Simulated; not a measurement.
# SiNH (singlet): correlated methods under varied settings at distance Si1–N2 = 1.666 Å

What do other methods and options give for SiNH (singlet) at this geometry, and how long do they take?

The runs use an electronic-structure code, Gaussian basis; the settings change from run to run.

19 further runs of the same task are left out: 18 that didn't finish, 1 set aside as unsound or not needed.

### Step 1. The geometry

The geometry derives from a PBE0/def2-TZVP stationary point (not a proven minimum). One bond is set to the value named and the two fragments are kept rigid.

3 atoms, charge 0, spin multiplicity 1.

Atoms are counted from 1 here; the program's logs count them from 0.

Bond lengths: Si1–N2 1.666 Å, N2–H3 1.000 Å. Angles: Si1–N2–H3 180.0°.

Geometry (Å):

```
atom   x (Å)   y (Å)    z (Å)
 Si1  0.0000  0.0000  -1.4439
  N2  0.0000  0.0000   0.2221
  H3  0.0000  0.0000   1.2217
```

### Step 2. CCSD(T) on RHF/def2-TZVP

in.yaml

```yaml
crystal:
  periodic: [false, false, false]
  atoms:
    - {symbol: Si, position_ang: [0.000000, 0.000000, -1.443872]}
    - {symbol: N, position_ang: [0.000000, 0.000000, 0.222128]}
    - {symbol: H, position_ang: [0.000000, 0.000000, 1.221744]}
basis:
  gaussian: {orbitals: def2-TZVP, fitting: {mean_field: def2-universal-jkfit}}
magnetization: {spin_polarized: false}
correlation: {method: ccsd_t, electrons: outside_noble_gas}
accuracy: high
scf: {lower_state_search: off}
```

Launch:

```bash
> dft run in.yaml --threads 1 --pin off --events-out ev --progress --plain --max-ram 2393MiB
```

Output:

```text
Functional definition: HF
  name "HF"
  cite "Fock, Z. Phys. 61, 126 (1930) doi:10.1007/BF01340294"
  parent pbe
  exchange = exact_x
  correlation = 0
these checks for a lower state are left out or cut short: stability, starts, cluster_reference, orbital_swaps, neighbouring_geometries, increment
223 factors; integrals over basis functions are off by at most 4.4e-1 eV
mean field evaluation 1: about -9354.5503 eV, gradient 4.5e1 eV
mean field evaluation 2: about -9353.0024 eV, gradient 5.1e1 eV
mean field evaluation 4: about -9359.3812 eV, gradient 7.8e-1 eV
mean field evaluation 8: about -9359.3852 eV, gradient 1.3e-8 eV
mean field -9359.38516976 eV, -343.9510609697 hartree, gradient 1.3e-8 eV, S^2 0.000000; 0 other end points of the search recorded, 0 dependent functions left out
6 core orbitals not correlated: weight in the atoms' cores, before any rotation towards them, 1.000 or more for the frozen orbitals, at most 0.000 for the correlated occupied ones
reference -9359.38516976 eV, -343.9510609697 hartree; 5, 5 occupied and 63, 63 virtual orbitals, 223 factors
second order -8.56361069 eV of doubles, -0.00000000 eV of singles
cycle   1  -8.29210983 eV  change    2.7e-1 eV  update   1.3e-1
cycle   2  -8.64367970 eV  change   -3.5e-1 eV  update   5.3e-2
cycle   3  -8.77563535 eV  change   -1.3e-1 eV  update   2.7e-2
cycle   4  -8.76245270 eV  change    1.3e-2 eV  update   7.8e-3
cycle   5  -8.76543460 eV  change   -3.0e-3 eV  update   3.3e-3
cycle   6  -8.76547986 eV  change   -4.5e-5 eV  update   8.4e-4
cycle   7  -8.76517155 eV  change    3.1e-4 eV  update   2.3e-4
cycle   8  -8.76517915 eV  change   -7.6e-6 eV  update   7.8e-5
cycle   9  -8.76514419 eV  change    3.5e-5 eV  update   2.4e-5
cycle  10  -8.76511650 eV  change    2.8e-5 eV  update   5.8e-6
cycle  11  -8.76511787 eV  change   -1.4e-6 eV  update   1.7e-6
cycle  12  -8.76511666 eV  change    1.2e-6 eV  update   6.1e-7
cycle  13  -8.76511692 eV  change   -2.6e-7 eV  update   2.3e-7
cycle  14  -8.76511689 eV  change    3.3e-8 eV  update   6.2e-8
cycle  15  -8.76511692 eV  change   -3.0e-8 eV  update   3.2e-8
cycle  16  -8.76511711 eV  change   -1.9e-7 eV  update   8.3e-8
cycle  17  -8.76511706 eV  change    5.2e-8 eV  update   2.8e-8
cycle  18  -8.76511708 eV  change   -2.6e-8 eV  update   8.9e-9
cycle  19  -8.76511708 eV  change    1.6e-9 eV  update   2.4e-9
cycle  20  -8.76511708 eV  change   8.7e-10 eV  update  6.3e-10
perturbative correction -0.53715237 eV, -0.0197399855 hartree
Total energy: -9368.68743921 eV, -344.2929130665 hartree
Checks for a lower state left out: stability, starts, cluster_reference, orbital_swaps, neighbouring_geometries, increment
```

Run time: 3.5 s. Hardware: 1 thread of AMD EPYC, shared host.

From the report: correlation -9.3023 eV; T1 0.028; largest double amplitude 0.08.

### Step 3. BCCD on RHF/cc-pVTZ-DK

in.yaml

```yaml
crystal:
  periodic: [false, false, false]
  atoms:
    - {symbol: Si, position_ang: [0.000000, 0.000000, -1.443872]}
    - {symbol: N, position_ang: [0.000000, 0.000000, 0.222128]}
    - {symbol: H, position_ang: [0.000000, 0.000000, 1.221744]}
basis:
  gaussian: {orbitals: cc-pVTZ-DK}
magnetization: {spin_polarized: false}
correlation: {method: bccd, electrons: outside_noble_gas}
output: {forces: true}
```

The command is unchanged.

Output:

```text
Functional definition: HF
  name "HF"
  cite "Fock, Z. Phys. 61, 126 (1930) doi:10.1007/BF01340294"
  parent pbe
  exchange = exact_x
  correlation = 0
468 factors; integrals over basis functions are off by at most 1.3e-3 eV
mean field evaluation 1: about -9371.9096 eV, gradient 4.4e1 eV
mean field evaluation 2: about -9371.9169 eV, gradient 4.4e1 eV
mean field evaluation 4: about -9376.5368 eV, gradient 3.5e0 eV
mean field evaluation 8: about -9376.5934 eV, gradient 3.1e-4 eV
mean field evaluation 16: about -9376.5856 eV, gradient 1.8e-1 eV
mean field -9376.59343014 eV, -344.5834528743 hartree, gradient 2.7e-6 eV, S^2 0.000000; 0 other end points of the search recorded, 0 dependent functions left out; unrestricted orbitals would lower it
6 core orbitals not correlated: weight in the atoms' cores, before any rotation towards them, 1.000 or more for the frozen orbitals, at most 0.000 for the correlated occupied ones
reference -9376.59343014 eV, -344.5834528743 hartree; 5, 5 occupied and 67, 67 virtual orbitals, 468 factors
second order -8.71637662 eV of doubles, -0.00000000 eV of singles
cycle   1  -8.37970351 eV  change    3.4e-1 eV  update   1.3e-1
cycle   2  -8.71060191 eV  change   -3.3e-1 eV  update   6.5e-2
cycle   3  -8.84155704 eV  change   -1.3e-1 eV  update   3.0e-2
cycle   4  -8.84325905 eV  change   -1.7e-3 eV  update   1.1e-2
cycle   5  -8.83735337 eV  change    5.9e-3 eV  update   3.4e-3
cycle   6  -8.83901436 eV  change   -1.7e-3 eV  update   1.4e-3
cycle   7  -8.83862372 eV  change    3.9e-4 eV  update   3.9e-4
cycle   8  -8.83828764 eV  change    3.4e-4 eV  update   1.0e-4
cycle   9  -8.83825792 eV  change    3.0e-5 eV  update   3.9e-5
cycle  10  -8.83822845 eV  change    2.9e-5 eV  update   9.6e-6
cycle  11  -8.83822023 eV  change    8.2e-6 eV  update   2.5e-6
the calculation of the forces begins
Total energy: -9385.43165037 eV, -344.9082514769 hartree
Relativity: scalar
Atom 0 at     0.000000     0.000000    -1.443872 Å, force     0.000000     0.000000     4.905562 eV/Å
Atom 1 at     0.000000     0.000000     0.222128 Å, force    -0.000000    -0.000000    -4.936385 eV/Å
Atom 2 at     0.000000     0.000000     1.221744 Å, force    -0.000000    -0.000000     0.030822 eV/Å
Dipole moment:     0.000000     0.000000    -0.108798 e Å
```

Run time: 13 s. Hardware: 1 thread of AMD EPYC, shared host; peak memory 0.27 GiB.

From the report: correlation -8.8382 eV; largest double amplitude 0.08.

### Step 4. MRCISD+Q(2,9)/6-31G

in.yaml

```yaml
crystal:
  periodic: [false, false, false]
  atoms:
    - {symbol: Si, position_ang: [0.000000, 0.000000, -1.443872]}
    - {symbol: N, position_ang: [0.000000, 0.000000, 0.222128]}
    - {symbol: H, position_ang: [0.000000, 0.000000, 1.221744]}
basis:
  gaussian: {orbitals: 6-31G}
correlation: {method: fic_mrcisd_q, electrons: outside_noble_gas, active_space: {window: {electrons: 2, orbitals: 9}}}
```

Launched as before.

Output:

```text
Functional definition: HF
  name "HF"
  cite "Fock, Z. Phys. 61, 126 (1930) doi:10.1007/BF01340294"
  parent pbe
  exchange = exact_x
  correlation = 0
304 factors; integrals over basis functions are off by at most 2.6e-4 eV
mean field evaluation 1: about -9352.8647 eV, gradient 3.9e1 eV
mean field evaluation 2: about -9352.8669 eV, gradient 3.9e1 eV
mean field evaluation 4: about -9356.8642 eV, gradient 2.4e0 eV
mean field evaluation 8: about -9356.8938 eV, gradient 3.3e-5 eV
mean field -9356.89376832 eV, -343.8595036555 hartree, gradient 3.1e-6 eV, S^2 0.000000; 0 other end points of the search recorded, 0 dependent functions left out; unrestricted orbitals would lower it
reference -9356.89376832 eV, -343.8595036555 hartree; 11, 11 occupied and 13, 13 virtual orbitals, 304 factors
state -9357.71088937 eV, -343.8895323000 hartree
contracted CI cycle   1: correlation 0.00000000 eV, 0.0000000000 hartree, residual 1.59e1 eV
contracted CI cycle   2: correlation -3.55243461 eV, -0.1305495641 hartree, residual 4.16e0 eV
contracted CI cycle   3: correlation -3.95135109 eV, -0.1452094742 hartree, residual 1.55e0 eV
contracted CI cycle   4: correlation -4.01371082 eV, -0.1475011521 hartree, residual 6.67e-1 eV
contracted CI cycle   5: correlation -4.02641475 eV, -0.1479680127 hartree, residual 3.07e-1 eV
contracted CI cycle   6: correlation -4.02890156 eV, -0.1480594014 hartree, residual 1.20e-1 eV
contracted CI cycle   7: correlation -4.02924140 eV, -0.1480718905 hartree, residual 4.78e-2 eV
contracted CI cycle   8: correlation -4.02928951 eV, -0.1480736583 hartree, residual 1.68e-2 eV
contracted CI cycle   9: correlation -4.02929548 eV, -0.1480738778 hartree, residual 6.61e-3 eV
contracted CI cycle  10: correlation -4.02929640 eV, -0.1480739116 hartree, residual 2.59e-3 eV
contracted CI cycle  11: correlation -4.02929654 eV, -0.1480739168 hartree, residual 9.97e-4 eV
state -9357.71088937 eV, -343.8895323000 hartree; corrected -9362.13537856 eV, -344.0521292789 hartree
WARN: 3 active orbitals are nearly empty or full. The corrections depend on them more than the energy does, and are more stable in an active space without them
Total energy: -9362.13537856 eV, -344.0521292789 hartree
```

It took 18 s on 1 thread of AMD EPYC, shared host; peak memory 0.32 GiB.

From the report: 41 determinants; active occupations 1.89, 0.11, 0.00, 0.00, 0.00, 0.00, 0.00, 0.00, 0.00. The report marks this result as in doubt.

### Step 5. CCSDT on UHF/def2-mTZVP

in.yaml

```yaml
crystal:
  periodic: [false, false, false]
  atoms:
    - {symbol: Si, position_ang: [0.000000, 0.000000, -1.443872]}
    - {symbol: N, position_ang: [0.000000, 0.000000, 0.222128]}
    - {symbol: H, position_ang: [0.000000, 0.000000, 1.221744]}
basis:
  gaussian: {orbitals: def2-mTZVP}
magnetization: {spin_polarized: true, initial_magnetization: 0}
correlation: {method: ccsdt, electrons: outside_noble_gas}
accuracy: high
scf: {lower_state_search: off}
```

Launched as before.

Output:

```text
Functional definition: HF
  name "HF"
  cite "Fock, Z. Phys. 61, 126 (1930) doi:10.1007/BF01340294"
  parent pbe
  exchange = exact_x
  correlation = 0
these checks for a lower state are left out or cut short: stability, starts, cluster_reference, orbital_swaps, neighbouring_geometries, increment
692 factors; integrals over basis functions are off by at most 3.9e-9 eV
mean field evaluation 1: about -9354.1991 eV, gradient 3.2e1 eV
mean field evaluation 2: about -9354.2014 eV, gradient 3.2e1 eV
mean field evaluation 4: about -9358.9863 eV, gradient 2.6e0 eV
mean field evaluation 8: about -9359.0433 eV, gradient 2.0e-4 eV
mean field -9359.04327438 eV, -343.9384965460 hartree, gradient 1.1e-8 eV, S^2 0.000000; 0 other end points of the search recorded, 0 dependent functions left out
6 core orbitals not correlated: weight in the atoms' cores, before any rotation towards them, 1.000 or more for the frozen orbitals, at most 0.000 for the correlated occupied ones
reference -9359.04327438 eV, -343.9384965460 hartree; 5, 5 occupied and 33, 33 virtual orbitals, 692 factors
second order -7.28973161 eV of doubles, -0.00000000 eV of singles
cycle   1  -7.03033915 eV  change    2.6e-1 eV  update   1.5e-1
cycle   2  -7.53806018 eV  change   -5.1e-1 eV  update   1.1e-1
cycle   3  -7.91299367 eV  change   -3.7e-1 eV  update   3.7e-2
cycle   4  -7.93725488 eV  change   -2.4e-2 eV  update   1.4e-2
cycle   5  -7.91700279 eV  change    2.0e-2 eV  update   7.0e-3
cycle   6  -7.92175952 eV  change   -4.8e-3 eV  update   2.1e-3
cycle   7  -7.92544009 eV  change   -3.7e-3 eV  update   8.3e-4
cycle   8  -7.92508655 eV  change    3.5e-4 eV  update   3.2e-4
cycle   9  -7.92470495 eV  change    3.8e-4 eV  update   1.4e-4
cycle  10  -7.92481350 eV  change   -1.1e-4 eV  update   5.0e-5
cycle  11  -7.92478220 eV  change    3.1e-5 eV  update   2.0e-5
cycle  12  -7.92479419 eV  change   -1.2e-5 eV  update   7.9e-6
cycle  13  -7.92479902 eV  change   -4.8e-6 eV  update   2.9e-6
cycle  14  -7.92479831 eV  change    7.1e-7 eV  update   9.0e-7
cycle  15  -7.92479818 eV  change    1.4e-7 eV  update   3.9e-7
cycle  16  -7.92479873 eV  change   -5.5e-7 eV  update   1.6e-7
cycle  17  -7.92479899 eV  change   -2.6e-7 eV  update   7.4e-8
cycle  18  -7.92479896 eV  change    2.5e-8 eV  update   4.5e-8
cycle  19  -7.92479904 eV  change   -7.7e-8 eV  update   2.4e-8
cycle  20  -7.92479903 eV  change    7.7e-9 eV  update   1.2e-8
cycle  21  -7.92479903 eV  change   -3.5e-9 eV  update   3.4e-9
cycle  22  -7.92479903 eV  change    1.8e-9 eV  update   1.5e-9
cycle  23  -7.92479903 eV  change  -6.2e-10 eV  update  5.1e-10
cycle  24  -7.92479903 eV  change  -6.0e-10 eV  update  2.5e-10
Total energy: -9366.96807341 eV, -344.2297275389 hartree
Checks for a lower state left out: stability, starts, cluster_reference, orbital_swaps, neighbouring_geometries, increment
```

Wall time 30 s (1 thread of AMD EPYC, shared host).

From the report: ⟨S²⟩ of the determinant 0.000 (pure singlet: 0.00); correlation -7.9248 eV; T1 0.030; largest double amplitude 0.11.

### Step 6. All runs side by side

Where basis and cores are those of an earlier FCI/6-31G run (-9362.3477 eV), and the state is the same kind, the miss against it is given. † marks a result that the program doubts.

| level | correlated | functions | energy (eV) | from FCI (meV) | time |
| --- | --- | --- | --- | --- | --- |
| CCSD(T) on RHF/def2-TZVP | outside noble gas | 74 | -9368.6874 |  | 3.5 s |
| BCCD on RHF/cc-pVTZ-DK | outside noble gas | 78 | -9385.4317 |  | 13 s |
| MRCISD+Q(2,9)/6-31G † | outside noble gas | 24 | -9362.1354 | 212.3 | 18 s |
| CCSDT on UHF/def2-mTZVP | outside noble gas | 44 | -9366.9681 |  | 30 s |

### Step 7. What came out

| quantity | value |
| --- | --- |
| runs | 4 |
| quickest | CCSD(T) on RHF/def2-TZVP, 3.5 s |
| slowest | CCSDT on UHF/def2-mTZVP, 30 s |

What this shows: Total energies in different bases, with other cores or another treatment of relativity can't be set against each other. CCSDT on UHF/def2-mTZVP took 9 times as long as CCSD(T) on RHF/def2-TZVP; the jobs differ in more than the method.
